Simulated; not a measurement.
According to plane-wave PAW PBEsol, Ba in the bcc (W type) structure (Im-3m) relaxes to a = 4.877 Å.

Electronic character: metallic (no gap).

Measured, for comparison: a (Å) 4.995 [static lattice; 0 K; as given in Gábor I. Csonka, John P. Perdew, Adrienn Ruzsinszky et al., Physical Review B (2009), arXiv:0903.4037] against 4.877. The calculation is for a static lattice.

Symmetry was held in the PBEsol relaxation. Spin–orbit coupling is left out wherever it is not named.

Potentials: the later of the program's two PAW sets.
